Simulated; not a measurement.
## Fe: computed property card

Fe:
```cif
data_Fe
_chemical_formula_sum 'Fe1'
_space_group_name_H-M_alt 'P 1'
_space_group_IT_number 1
_cell_length_a 2.42876
_cell_length_b 2.42876
_cell_length_c 2.42876
_cell_angle_alpha 109.471
_cell_angle_beta 109.471
_cell_angle_gamma 109.471
loop_
_space_group_symop_operation_xyz
  'x, y, z'
loop_
_atom_site_label
_atom_site_type_symbol
_atom_site_fract_x
_atom_site_fract_y
_atom_site_fract_z
_atom_site_occupancy
Fe1 Fe 0.00000 0.00000 0.00000 1
```
Starting moments (μB, in the order of the atoms Fe): 2.2.

Space group Im-3m (No. 229), bcc (W type); conventional cell a = b = c = 2.804 Å, α = β = γ = 90.00°.

Method: the unnamed program at the PBE+D3(BJ) level (PAW). Geometry: relaxed at this level of theory. Other levels are named where they apply.

Cell and energy:

* **Volume per atom**: 11.03 Å³
* **Density**: 8.41 g/cm³

Electronic structure:

Electronic character: metallic (no gap)
Density of states at the Fermi level: 0.95 states/eV per atom (mean over ±0.08 eV)

Magnetism:

- Magnetic order = ferromagnetic
- Net moment = 2.10 μB per atom

Mechanics:

- Bulk modulus (Birch–Murnaghan fit): 209 GPa
- Pressure derivative B′: 5.3
- Elastic constants (relaxed ions, GPa): C11 = 305, C12 = 164, C44 = 128
- Mechanical stability: stable (all eigenvalues of C positive)
- Hill bulk and shear moduli: 211 and 101 GPa
- Young's modulus: 261 GPa
- Poisson's ratio: 0.29
- Debye temperature from the elastic constants: 518 K

Measured values beside these (the calculation is for a static lattice, so differences also hold thermal and zero-point effects unless the basis says static lattice):

| quantity | measured | PBE+D3(BJ) | basis and source |
|---|---|---|---|
| a (Å) | 2.853 | 2.804 | static lattice; 0 K; static lattice: zero-point anharmonic expansion removed; as given in Daniel Mejia-Rodriguez, S. B. Trickey, Physical review. B. (2018), arXiv:1807.09216 |
| B₀ (GPa) | 174 | 209 | static lattice; 0 K; corrected for temperature and zero-point phonon effects; as given in H. Levämäki, M. P. J. Punkkinen, K. Kokko et al., Physical Review B (2014), arXiv:1402.3671 |
| C11 (GPa) | 243 | 305 | 0 K or low temperature; 4 K; as given in Xianwei Sha, R. E. Cohen, Physical Review B (2006), arXiv:cond-mat/0612308 |
| C12 (GPa) | 138 | 164 | 0 K or low temperature; 4 K; as given in Xianwei Sha, R. E. Cohen, Physical Review B (2006), arXiv:cond-mat/0612308 |
| C44 (GPa) | 122 | 128 | 0 K or low temperature; 4 K; as given in Xianwei Sha, R. E. Cohen, Physical Review B (2006), arXiv:cond-mat/0612308 |

The cell was relaxed with PBE+D3(BJ) under the symmetry of its start. The final state is ferromagnetic, chosen from 3 collinear starts compared on coarse meshes (ties went to the first, and starts can fall back to one state), not a proven ground state. Textbook magnetic order: ferromagnetic. The pairwise dispersion correction was not fitted to metals. As this level gives no gap, shear constants depend on the k-mesh and smearing (Fermi–Dirac, 0.1 eV here). On the denser mesh and wider smearing of the elastic run this cell carries a stress of 0.4 GPa.

Potentials: the earlier of the program's two PAW sets.
